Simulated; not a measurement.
# AlNH (quartet): trial inputs and their diagnosis

2 inputs are run for AlNH (quartet) as typed; the log has to tell whether the result can be used and what must change.

Program: an electronic-structure code, Gaussian basis. Level of theory: the settings change from run to run. These are calculated values, not measurements.

23 further runs of the same task are left out: 5 for a known fault of the program, 8 that didn't finish, 10 set aside as unsound or not needed.

## Step 1: The geometry

The geometry is a PBE0/def2-TZVP stationary point (not a proven minimum).

3 atoms, charge 0, spin multiplicity 4.

Atoms are counted from 1 here; the program's logs count them from 0.

Bond lengths: Al1–N2 1.909 Å, N2–H3 1.029 Å. Angles: Al1–N2–H3 108.4°.

Geometry (Å):

```xyz
3

Al    0.0000   -0.0319    0.6899
N     0.0000    0.1209   -1.2129
H     0.0000   -0.8261   -1.6143
```

## Step 2: Attempt 1

Contents of in.yaml:

```yaml
crystal:
  periodic: [false, false, false]
  atoms:
    - {symbol: Al, position_ang: [0.000000, -0.031887, 0.689947]}
    - {symbol: N, position_ang: [0.000000, 0.120874, -1.212902]}
    - {symbol: H, position_ang: [0.000000, -0.826124, -1.614269]}
basis:
  gaussian: {orbitals: STO-3G}
magnetization: {spin_polarized: false, initial_magnetization: 3}
correlation: {method: fic_mrcisd_q, electrons: all, active_space: {window: {electrons: 5, orbitals: 5}, states: [{multiplicity: 4, irrep: 12, weights: [1]}]}}
```

On the command line:

```
$ dft run in.yaml --threads 1 --pin off --events-out ev --progress --plain --max-ram 2393MiB
```

The log of the run:

```text
Functional definition: HF
  name "HF"
  cite "Fock, Z. Phys. 61, 126 (1930) doi:10.1007/BF01340294"
  parent pbe
  exchange = exact_x
  correlation = 0
the irreps are read with x along [0.000, 1.000, 0.000], y along [0.000, 0.000, 1.000] and z along [1.000, 0.000, 0.000] of the geometry given
242 factors; integrals over basis functions are off by at most 2.4e-8 eV
mean field evaluation 1: about -7975.8915 eV, gradient 6.3e0 eV
mean field evaluation 2: about -7975.9214 eV, gradient 6.3e0 eV
mean field evaluation 4: about -7976.2869 eV, gradient 1.5e0 eV
mean field evaluation 8: about -7976.4105 eV, gradient 8.1e-2 eV
mean field evaluation 16: about -7976.3336 eV, gradient 5.4e-3 eV
mean field evaluation 32: about -7976.3723 eV, gradient 5.2e-1 eV
mean field -7976.41044876 eV, -293.1276773866 hartree, gradient 1.2e-6 eV, S^2 3.750000; 6 other end points of the search recorded, 0 dependent functions left out
reference -7976.41044876 eV, -293.1276773866 hartree; 12, 9 occupied and 3, 6 virtual orbitals, 242 factors
Error: the irrep 12 is not accepted for these orbitals, which take A', A'', or 1 to 2
```

Run time: 0.46 s. Hardware: 1 thread of Intel Xeon at 2.50GHz, shared host.

What is wrong: The run stopped with an error. The symmetry label isn't in the molecule's group. Fix: name an irrep that the log lists.

## Step 3: Attempt 2

Contents of in.yaml:

```yaml
crystal:
  periodic: [false, false, false]
  atoms:
    - {symbol: Al, position_ang: [0.000000, -0.031887, 0.689947]}
    - {symbol: N, position_ang: [0.000000, 0.120874, -1.212902]}
    - {symbol: H, position_ang: [0.000000, -0.826124, -1.614269]}
basis:
  gaussian: {orbitals: "6-31G*"}
magnetization: {spin_polarized: false, initial_magnetization: 3}
correlation: {active_space: {window: {electrons: 5, orbitals: 5}, states: [{multiplicity: 4, weights: [1, 1]}], root: 2}}
accuracy: high
```

Same command.

The log of the run:

```text
Error: the active space averages no state 2, counted from zero
```

Run time: 0.03 s. Hardware: 1 thread of Intel Xeon at 2.50GHz, shared host.

Diagnosis: The run was refused. The root asked for lies beyond the states averaged. Cure: average more states or name a lower root.

## Step 4: Summary

```tsv
attempt	level	ended	cause	time
1	MRCISD+Q(5,5)/STO-3G	stopped by an error	the symmetry label isn't in the molecule's group	0.46 s
2	CASSCF(5,5)/6-31G*	refused	the root asked for lies beyond the states averaged	0.03 s
```

1 stopped by an error, 1 refused.
